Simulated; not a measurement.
**BF (singlet): correlated methods under varied settings at distance B1–F2 = 1.263 Å**

What do other methods and options give for BF (singlet) at this geometry, and how long do they take?

The runs use an electronic-structure code, Gaussian basis; the settings change from run to run.

32 further runs of the same task are left out: 14 for a known fault of the program, 14 that didn't finish, 4 set aside as unsound or not needed.

**1. The system**

The geometry derives from a PBE0/def2-TZVP stationary point (not a proven minimum). One bond is set to the value named and the two fragments are kept rigid.

2 atoms, charge 0, spin multiplicity 1.

Atoms are counted from 1 here; the program's logs count them from 0.

Bond lengths: B1–F2 1.263 Å.

**2. CISD/cc-pVTZ**

The input, in.yaml:

```yaml
crystal:
  periodic: [false, false, false]
  atoms:
    - {symbol: B, position_ang: [0.000000, 0.000000, 0.000000]}
    - {symbol: F, position_ang: [0.000000, 0.000000, 1.263100]}
basis:
  gaussian: {orbitals: cc-pVTZ, fitting: {mean_field: def2-universal-jkfit}}
correlation: {active_space: {ras: {orbitals: [5, 0, 53], electrons: 10, max_holes: 2, max_particles: 2}, fixed_orbitals: true}}
output: {forces: true}
```

Launch:

```bash
dft run in.yaml --threads 1 --pin off --events-out ev --progress --plain --max-ram 2393MiB
```

The log of the run:

```text
Functional definition: HF
  name "HF"
  cite "Fock, Z. Phys. 61, 126 (1930) doi:10.1007/BF01340294"
  parent pbe
  exchange = exact_x
  correlation = 0
152 factors; integrals over basis functions are off by at most 8.8e-1 eV
mean field evaluation 1: about -3377.5280 eV, gradient 2.3e1 eV
mean field evaluation 2: about -3378.1351 eV, gradient 1.6e1 eV
mean field evaluation 4: about -3378.4512 eV, gradient 3.1e-1 eV
mean field evaluation 8: about -3378.4516 eV, gradient 1.9e-6 eV
mean field -3378.45157112 eV, -124.1558052420 hartree, gradient 1.9e-6 eV, S^2 0.000000; 0 other end points of the search recorded, 0 dependent functions left out
reference -3378.45157112 eV, -124.1558052420 hartree; 7, 7 occupied and 53, 53 virtual orbitals, 152 factors
state -3387.00152737 eV, -124.4700103386 hartree
the calculation of the forces begins
Total energy: -3387.00152737 eV, -124.4700103386 hartree
Atom 0 at     0.000000     0.000000     0.000000 Å, force    -0.000000     0.000000     0.086162 eV/Å
Atom 1 at     0.000000     0.000000     1.263100 Å, force     0.000000    -0.000000    -0.086162 eV/Å
Dipole moment:    -0.000000     0.000000     0.192078 e Å
```

Wall time 4.9 s (1 thread of Intel Xeon Platinum 8488C, shared host); peak memory 0.38 GiB.

From the report: 25,836 determinants.

**3. CISD/cc-pVTZ**

The input, in.yaml:

```yaml
crystal:
  periodic: [false, false, false]
  atoms:
    - {symbol: B, position_ang: [0.000000, 0.000000, 0.000000]}
    - {symbol: F, position_ang: [0.000000, 0.000000, 1.263100]}
basis:
  gaussian: {orbitals: cc-pVTZ, point_charges: [{charge: -0.50, position_ang: [4.725, 0.681, -0.764]}]}
correlation: {active_space: {ras: {orbitals: [7, 0, 53], electrons: 14, max_holes: 2, max_particles: 2}, fixed_orbitals: true}}
```

The command is unchanged.

The log of the run:

```text
Functional definition: HF
  name "HF"
  cite "Fock, Z. Phys. 61, 126 (1930) doi:10.1007/BF01340294"
  parent pbe
  exchange = exact_x
  correlation = 0
374 factors; integrals over basis functions are off by at most 1.0e-3 eV
mean field evaluation 1: about -3377.5369 eV, gradient 2.3e1 eV
mean field evaluation 2: about -3377.5387 eV, gradient 2.3e1 eV
mean field evaluation 4: about -3378.4590 eV, gradient 1.4e0 eV
mean field evaluation 8: about -3378.4695 eV, gradient 2.3e-5 eV
mean field -3378.46953151 eV, -124.1564652743 hartree, gradient 1.6e-6 eV, S^2 0.000000; 0 other end points of the search recorded, 0 dependent functions left out
reference -3378.46953151 eV, -124.1564652743 hartree; 7, 7 occupied and 53, 53 virtual orbitals, 374 factors
state -3387.57682806 eV, -124.4911522491 hartree
Total energy: -3387.57682806 eV, -124.4911522491 hartree
```

Run time: 5.5 s. Hardware: 1 thread of Intel Xeon Platinum 8488C, shared host.

From the report: 196,260 determinants.

**4. MRCISD+Q(6,4)/cc-pVDZ**

The input, in.yaml:

```yaml
crystal:
  periodic: [false, false, false]
  atoms:
    - {symbol: B, position_ang: [0.000000, 0.000000, 0.000000]}
    - {symbol: F, position_ang: [0.000000, 0.000000, 1.263100]}
basis:
  gaussian: {orbitals: cc-pVDZ}
hamiltonian: {pseudopotentials: {relativity: scalar}}
correlation: {method: fic_mrcisd_q, electrons: outside_noble_gas, active_space: {window: {electrons: 6, orbitals: 4}}}
accuracy: high
```

The command is unchanged.

The log of the run, shortened:

```text
Functional definition: HF
  name "HF"
  cite "Fock, Z. Phys. 61, 126 (1930) doi:10.1007/BF01340294"
  parent pbe
[...]
509 factors; integrals over basis functions are off by at most 3.4e-9 eV
[...]
mean field -3379.51581017 eV, -124.1949153058 hartree, gradient 2.2e-8 eV, S^2 0.000000; 0 other end points of the search recorded, 0 dependent functions left out
reference -3379.51581017 eV, -124.1949153058 hartree; 7, 7 occupied and 21, 21 virtual orbitals, 509 factors
state -3380.03786506 eV, -124.2141004689 hartree
contracted CI cycle   1: correlation 0.00000000 eV, 0.0000000000 hartree, residual 3.05e1 eV
contracted CI cycle   2: correlation -6.07662788 eV, -0.2233119556 hartree, residual 4.42e0 eV
contracted CI cycle   3: correlation -6.31792693 eV, -0.2321795322 hartree, residual 1.57e0 eV
contracted CI cycle   4: correlation -6.34887767 eV, -0.2333169509 hartree, residual 5.24e-1 eV
[...]
contracted CI cycle   7: correlation -6.35350320 eV, -0.2334869359 hartree, residual 2.32e-2 eV
contracted CI cycle   8: correlation -6.35350933 eV, -0.2334871614 hartree, residual 7.09e-3 eV
contracted CI cycle   9: correlation -6.35350989 eV, -0.2334871817 hartree, residual 2.45e-3 eV
contracted CI cycle  10: correlation -6.35350995 eV, -0.2334871839 hartree, residual 7.94e-4 eV
contracted CI cycle  11: correlation -6.35350995 eV, -0.2334871842 hartree, residual 2.35e-4 eV
contracted CI cycle  12: correlation -6.35350995 eV, -0.2334871842 hartree, residual 5.66e-5 eV
contracted CI cycle  13: correlation -6.35350995 eV, -0.2334871842 hartree, residual 1.69e-5 eV
contracted CI cycle  14: correlation -6.35350995 eV, -0.2334871842 hartree, residual 4.96e-6 eV
state -3380.03786506 eV, -124.2141004689 hartree; corrected -3386.80432309 eV, -124.4627632153 hartree
WARN: 1 active orbitals are nearly empty or full. The corrections depend on them more than the energy does, and are more stable in an active space without them
Total energy: -3386.80432309 eV, -124.4627632153 hartree
Relativity: scalar
```

Wall time 0.78 s (1 thread of Intel Xeon Platinum 8488C, shared host).

From the report: 8 determinants; active occupations 2.00, 2.00, 1.93, 0.07. The report marks this result as in doubt.

**5. BCCD(T) on RHF/cc-pVTZ-DK**

The input, in.yaml:

```yaml
crystal:
  periodic: [false, false, false]
  atoms:
    - {symbol: B, position_ang: [0.000000, 0.000000, 0.000000]}
    - {symbol: F, position_ang: [0.000000, 0.000000, 1.263100]}
basis:
  gaussian: {orbitals: cc-pVTZ-DK}
magnetization: {spin_polarized: false}
correlation: {method: bccd_t, electrons: outside_noble_gas, diis_vectors: 1}
output: {forces: true}
```

Same command.

The log of the run, shortened:

```text
Functional definition: HF
  name "HF"
  cite "Fock, Z. Phys. 61, 126 (1930) doi:10.1007/BF01340294"
  parent pbe
[...]
374 factors; integrals over basis functions are off by at most 1.0e-3 eV
[...]
mean field -3380.98795168 eV, -124.2490155083 hartree, gradient 2.6e-6 eV, S^2 0.000000; 0 other end points of the search recorded, 0 dependent functions left out
2 core orbitals not correlated: weight in the atoms' cores, before any rotation towards them, 1.000 or more for the frozen orbitals, at most 0.000 for the correlated occupied ones
reference -3380.98795168 eV, -124.2490155083 hartree; 5, 5 occupied and 53, 53 virtual orbitals, 374 factors
second order -8.79125174 eV of doubles, -0.00000000 eV of singles
cycle   1  -8.77511719 eV  change    1.6e-2 eV  update   8.1e-2
[...]
cycle  17  -9.09903831 eV  change   -2.4e-6 eV  update   1.8e-6
perturbative correction -0.32874797 eV, -0.0120812649 hartree
[...]
Total energy: -3390.41573796 eV, -124.5954802637 hartree
Relativity: scalar
Atom 0 at     0.000000     0.000000     0.000000 Å, force     0.000000     0.000000    -0.441246 eV/Å
Atom 1 at     0.000000     0.000000     1.263100 Å, force     0.000000     0.000000     0.441247 eV/Å
Dipole moment:    -0.000000     0.000000     0.189467 e Å
```

It took 2.6 s on 1 thread of Intel Xeon Platinum 8488C, shared host.

From the report: correlation -9.4278 eV; largest double amplitude 0.10.

**6. CCSDTQ on UHF/STO-3G**

The input, in.yaml:

```yaml
crystal:
  periodic: [false, false, false]
  atoms:
    - {symbol: B, position_ang: [0.000000, 0.000000, 0.000000]}
    - {symbol: F, position_ang: [0.000000, 0.000000, 1.263100]}
basis:
  gaussian: {orbitals: STO-3G}
magnetization: {spin_polarized: true, initial_magnetization: 0}
correlation: {method: ccsdtq, electrons: outside_noble_gas}
output: {forces: true}
```

Launched as before.

The log of the run, shortened:

```text
Functional definition: HF
  name "HF"
  cite "Fock, Z. Phys. 61, 126 (1930) doi:10.1007/BF01340294"
  parent pbe
[...]
149 factors; integrals over basis functions are off by at most 5.5e-8 eV
[...]
mean field -3329.48002418 eV, -122.3561340859 hartree, gradient 9.2e-7 eV, S^2 0.000000; 2 other end points of the search recorded, 0 dependent functions left out
2 core orbitals not correlated: weight in the atoms' cores, before any rotation towards them, 1.000 or more for the frozen orbitals, at most 0.000 for the correlated occupied ones
reference -3329.48002418 eV, -122.3561340859 hartree; 5, 5 occupied and 3, 3 virtual orbitals, 149 factors
second order -1.68788622 eV of doubles, -0.00000000 eV of singles
cycle   1  -1.79380100 eV  change   -1.1e-1 eV  update   1.1e-1
[...]
cycle  16  -2.32011217 eV  change   -8.6e-8 eV  update   5.6e-8
[...]
Total energy: -3331.80013634 eV, -122.4413966354 hartree
Atom 0 at     0.000000     0.000000     0.000000 Å, force     0.000000     0.000000    -0.063683 eV/Å
Atom 1 at     0.000000     0.000000     1.263100 Å, force     0.000000     0.000000     0.063683 eV/Å
Dipole moment:     0.000000     0.000000     0.293453 e Å
```

Wall time 43 s (1 thread of Intel Xeon Platinum 8488C, shared host); peak memory 0.3 GiB.

From the report: ⟨S²⟩ of the determinant 0.000 (pure singlet: 0.00); correlation -2.3201 eV; T1 0.020; largest double amplitude 0.14.

**7. The runs in one table**

 † marks a result that the program doubts.

| level | correlated | functions | energy (eV) | time |
| --- | --- | --- | --- | --- |
| CISD/cc-pVTZ | outside noble gas | 60 | -3387.0015 | 4.9 s |
| CISD/cc-pVTZ (beside a point charge) | all | 60 | -3387.5768 | 5.5 s |
| MRCISD+Q(6,4)/cc-pVDZ (relativity set) † | outside noble gas | 28 | -3386.8043 | 0.78 s |
| BCCD(T) on RHF/cc-pVTZ-DK | outside noble gas | 60 | -3390.4157 | 2.6 s |
| CCSDTQ on UHF/STO-3G | outside noble gas | 10 | -3331.8001 | 43 s |

**8. What came out**

| quantity | value |
| --- | --- |
| runs | 5 |
| quickest | MRCISD+Q(6,4)/cc-pVDZ (relativity set) †, 0.78 s |
| slowest | CCSDTQ on UHF/STO-3G, 43 s |

**Reading.** Total energies in different bases, with other cores or another treatment of relativity can't be set against each other. CCSDTQ on UHF/STO-3G took 54 times as long as MRCISD+Q(6,4)/cc-pVDZ (relativity set) †; the jobs differ in more than the method.
